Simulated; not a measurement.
# C₆H₄F₂: single points with varied inputs, part 2 of 2

Gaussian basis; the settings change from run to run.

### 8 revPBE/def2-TZVP

Set apart from the defaults: D3(BJ) with three-body dispersion.

File in.yaml:

```yaml
crystal:
  periodic: [false, false, false]
  atoms:
    - {symbol: F, position_ang: [0.824608, -1.511637, 2.090420]}
    - {symbol: C, position_ang: [0.418971, -0.764507, 1.055472]}
    - {symbol: C, position_ang: [0.729702, 0.581193, 1.039322]}
    - {symbol: C, position_ang: [0.309820, 1.354570, -0.031998]}
    - {symbol: C, position_ang: [-0.406150, 0.755289, -1.049825]}
    - {symbol: F, position_ang: [-0.811780, 1.502417, -2.084778]}
    - {symbol: C, position_ang: [-0.716886, -0.590408, -1.033670]}
    - {symbol: C, position_ang: [-0.297005, -1.363787, 0.037650]}
    - {symbol: H, position_ang: [1.293038, 1.011922, 1.857371]}
    - {symbol: H, position_ang: [0.532469, 2.412816, -0.083221]}
    - {symbol: H, position_ang: [-1.280227, -1.021134, -1.851718]}
    - {symbol: H, position_ang: [-0.519660, -2.422031, 0.088874]}
basis:
  gaussian: {orbitals: def2-TZVP}
hamiltonian: {xc: {name: revPBE}, dispersion: d3bjatm}
output: {forces: true}
```

Launch:

```console
$ dft run in.yaml --threads 2 --pin off --events-out ev --progress --plain --max-ram 22528MiB --backend cuda --devices 0, --max-vram 18GiB
```

The program printed:

```text
Functional definition: revPBE
  name "revPBE"
  cite "Zhang & Yang, Phys. Rev. Lett. 80, 890 (1998) doi:10.1103/PhysRevLett.80.890"
  cite "Perdew, Burke & Ernzerhof, Phys. Rev. Lett. 77, 3865 (1996) doi:10.1103/PhysRevLett.77.3865"
  parameter kappa = 1.245
  parameter beta = 0.06672455060314922
  exchange = pbe_x(kappa = kappa, mu = beta*pi^2/3)
  correlation = pbe_c(beta = beta)
1568 factors; their error is unknown
mean field evaluation 1: about -11708.7457 eV, gradient 7.4e1 eV
mean field evaluation 2: about -11691.7965 eV, gradient 1.1e2 eV
mean field evaluation 4: about -11721.6070 eV, gradient 1.0e1 eV
mean field evaluation 8: about -11721.7345 eV, gradient 2.5e-1 eV
mean field evaluation 16: about -11721.6824 eV, gradient 2.5e-3 eV
mean field -11721.68241846 eV, -430.7638836367 hartree, gradient 1.2e-5 eV, S^2 0.000000; 0 other end points of the search recorded, 0 dependent functions left out
the calculation of the forces begins
reference -11721.68246715 eV, -430.7638854260 hartree; 29, 29 occupied and 243, 243 virtual orbitals, 1568 factors
Total energy: -11722.47532701 eV, -430.7930224884 hartree
Atom 0 at     0.824608    -1.511637     2.090420 Å, force     0.303229    -0.558543     0.773734 eV/Å
Atom 1 at     0.418971    -0.764507     1.055472 Å, force    -0.048208     0.088842    -0.123094 eV/Å
Atom 2 at     0.729702     0.581193     1.039322 Å, force     0.211494     0.255289     0.267692 eV/Å
Atom 3 at     0.309820     1.354570    -0.031998 Å, force     0.133716     0.398705     0.069073 eV/Å
Atom 4 at    -0.406150     0.755289    -1.049825 Å, force     0.048190    -0.088840     0.123110 eV/Å
Atom 5 at    -0.811780     1.502417    -2.084778 Å, force    -0.303221     0.558525    -0.773706 eV/Å
Atom 6 at    -0.716886    -0.590408    -1.033670 Å, force    -0.211524    -0.255313    -0.267749 eV/Å
Atom 7 at    -0.297005    -1.363787     0.037650 Å, force    -0.133698    -0.398639    -0.069083 eV/Å
Atom 8 at     1.293038     1.011922     1.857371 Å, force     0.138301     0.112543     0.197941 eV/Å
Atom 9 at     0.532469     2.412816    -0.083221 Å, force     0.058298     0.259861    -0.006134 eV/Å
Atom 10 at    -1.280227    -1.021134    -1.851718 Å, force    -0.138286    -0.112546    -0.197925 eV/Å
Atom 11 at    -0.519660    -2.422031     0.088874 Å, force    -0.058292    -0.259881     0.006141 eV/Å
Dipole moment:    -0.000002     0.000000     0.000002 e Å
```

Wall time 1.9 s (1 × H100 (card shared with other runs) with 2 threads of AMD EPYC 7R13, shared host); peak host memory 0.85 GiB.

Largest force 1.001 eV/Å, dipole 0.00 D.

### 9 BCCD(T)/pcseg-2

Set apart from the defaults: unrestricted orbitals.

in.yaml: that of step 8 with these lines changed.

```diff
@@ -16,4 +16,5 @@
 basis:
-  gaussian: {orbitals: def2-TZVP}
-hamiltonian: {xc: {name: revPBE}, dispersion: d3bjatm}
-output: {forces: true}
+  gaussian: {orbitals: pcseg-2}
+magnetization: {spin_polarized: true, initial_magnetization: 0}
+hamiltonian: {xc: {name: HF}}
+correlation: {method: bccd_t}
```

Launched as before.

The program printed:

```text
Functional definition: HF
  name "HF"
  cite "Fock, Z. Phys. 61, 126 (1930) doi:10.1007/BF01340294"
  parent pbe
  exchange = exact_x
  correlation = 0
1790 factors; integrals over basis functions are off by at most 8.2e-4 eV
mean field evaluation 1: about -11657.3248 eV, gradient 2.8e1 eV
mean field evaluation 2: about -11657.3543 eV, gradient 2.8e1 eV
mean field evaluation 4: about -11661.3993 eV, gradient 2.9e0 eV
mean field evaluation 8: about -11661.4515 eV, gradient 2.3e-4 eV
mean field evaluation 16: about -11661.4562 eV, gradient 8.3e-1 eV
mean field evaluation 32: about -11661.4515 eV, gradient 2.6e-2 eV
mean field -11661.51185677 eV, -428.5526562798 hartree, gradient 1.4e-6 eV, S^2 0.381035; 4 other end points of the search recorded, 0 dependent functions left out
8 core orbitals not correlated: weight in the atoms' cores, before any rotation towards them, 1.000 or more for the frozen orbitals, at most 0.000 for the correlated occupied ones
reference -11661.51185677 eV, -428.5526562798 hartree; 21, 21 occupied and 267, 267 virtual orbitals, 1790 factors
second order -37.28285180 eV of doubles, -0.00000000 eV of singles
cycle   1  -37.08689340 eV  change    2.0e-1 eV  update   1.6e-1
cycle   2  -38.07446503 eV  change   -9.9e-1 eV  update   6.8e-2
cycle   3  -38.44814862 eV  change   -3.7e-1 eV  update   5.6e-2
cycle   4  -38.52143897 eV  change   -7.3e-2 eV  update   3.9e-2
cycle   5  -38.47477489 eV  change    4.7e-2 eV  update   2.6e-2
cycle   6  -38.44200549 eV  change    3.3e-2 eV  update   1.2e-2
cycle   7  -38.42316623 eV  change    1.9e-2 eV  update   4.6e-3
cycle   8  -38.42351891 eV  change   -3.5e-4 eV  update   1.4e-3
cycle   9  -38.42293798 eV  change    5.8e-4 eV  update   4.8e-4
cycle  10  -38.42287840 eV  change    6.0e-5 eV  update   1.8e-4
cycle  11  -38.42284554 eV  change    3.3e-5 eV  update   9.7e-5
cycle  12  -38.42275511 eV  change    9.0e-5 eV  update   5.9e-5
cycle  13  -38.42280125 eV  change   -4.6e-5 eV  update   2.8e-5
cycle  14  -38.42281924 eV  change   -1.8e-5 eV  update   1.1e-5
perturbative correction -1.84025641 eV, -0.0676281757 hartree
Total energy: -11701.77493242 eV, -430.0322970186 hartree
```

Run time: 40 s. Hardware: 1 × H100 (card shared with other runs) with 2 threads of AMD EPYC 7R13, shared host; peak host memory 1.9 GiB.

⟨S²⟩ 0.381. The spin excess of 0.38 shows a contaminated determinant.

### 10 B2GP-PLYP/def2-TZVPP

This run has relativity set to scalar.

in.yaml: that of step 9 with these lines changed.

```diff
@@ -16,5 +16,3 @@
 basis:
-  gaussian: {orbitals: pcseg-2}
-magnetization: {spin_polarized: true, initial_magnetization: 0}
-hamiltonian: {xc: {name: HF}}
-correlation: {method: bccd_t}
+  gaussian: {orbitals: def2-TZVPP}
+hamiltonian: {xc: {name: B2GP-PLYP}, pseudopotentials: {relativity: scalar}}
```

Same command.

The program printed:

```text
Functional definition: B2GP-PLYP
  name "B2GP-PLYP"
  cite "Karton, Tarnopolsky, Lamère, Schatz & Martin, J. Phys. Chem. A 112, 12868 (2008) doi:10.1021/jp801805p"
  cite "Becke, Phys. Rev. A 38, 3098 (1988) doi:10.1103/PhysRevA.38.3098"
  cite "Lee, Yang & Parr, Phys. Rev. B 37, 785 (1988) doi:10.1103/PhysRevB.37.785"
  parameter a = 0.65
  parameter c = 0.36
  exchange = (1 - a)*b88_x + a*exact_x
  correlation = (1 - c)*lyp_c + c*(mp2_os + mp2_ss)
1902 factors; integrals over basis functions are off by at most 1.2e-3 eV
mean field evaluation 1: about -11700.9412 eV, gradient 4.5e1 eV
mean field evaluation 2: about -11701.2401 eV, gradient 4.5e1 eV
mean field evaluation 4: about -11705.5465 eV, gradient 3.5e0 eV
mean field evaluation 8: about -11705.5852 eV, gradient 2.5e-1 eV
mean field evaluation 16: about -11705.5853 eV, gradient 1.9e-5 eV
mean field -11705.58532512 eV, -430.1723263675 hartree, gradient 4.7e-6 eV, S^2 0.000000; 0 other end points of the search recorded, 0 dependent functions left out
8 core orbitals not correlated: weight in the atoms' cores, before any rotation towards them, 1.000 or more for the frozen orbitals, at most 0.000 for the correlated occupied ones
reference -11705.58544848 eV, -430.1723309010 hartree; 21, 21 occupied and 275, 275 virtual orbitals, 1902 factors
second order -44.33085729 eV of doubles, -0.00000000 eV of singles
Total energy: -11721.54455711 eV, -430.7588173255 hartree
Relativity: scalar
```

Wall time 3.9 s (1 × H100 (card shared with other runs) with 2 threads of AMD EPYC 7R13, shared host); peak host memory 1.4 GiB.

### 11 All runs side by side

```tsv
level	charge	multiplicity	geometry	functions	energy (eV)	time
PBE/cc-pVTZ-DK	0	1	shaken	296	-11718.376	2 s
PBE/6-31G	0	1	relaxed	80	-11704.834	1.9 s
wB97X/cc-pVTZ-DK	0	1	scaled	296	-11711.765	2.4 s
SVWN5/aug-pcseg-2	0	1	relaxed	460	-11633.817	4.9 s
wB97X-V/def2-mTZVP	0	1	relaxed	164	-11720.958	12 s
SPW92/def2-mTZVPP	0	1	relaxed	182	-11632.983	14 s
revPBE/def2-TZVP	0	1	relaxed	272	-11722.475	1.9 s
BCCD(T)/pcseg-2	0	1	relaxed	296	-11701.775	40 s
B2GP-PLYP/def2-TZVPP	0	1	relaxed	304	-11721.545	3.9 s
```

### 12 Outcome

This closing draws on all 2 parts.

| quantity | value |
| --- | --- |
| runs | 9 |
| quickest | PBE/6-31G, 1.9 s |
| slowest | BCCD(T)/pcseg-2, 40 s |
| spread of total energies, same state and geometry | 89.5 eV |
| dipole, same state and geometry | 0.00 to 0.00 D |

In words: BCCD(T)/pcseg-2 took 21 times as long as PBE/6-31G. The jobs differ in tasks and options as well as level. The totals spread over 89 eV; they can't be compared across methods or bases. At the PBE0-D4/def2-TZVP geometry and in the same state, runs without warnings or point charges leave forces up to 2.50 eV/Å (PBE/6-31G), against 5.8 eV/Å where the atoms were moved.
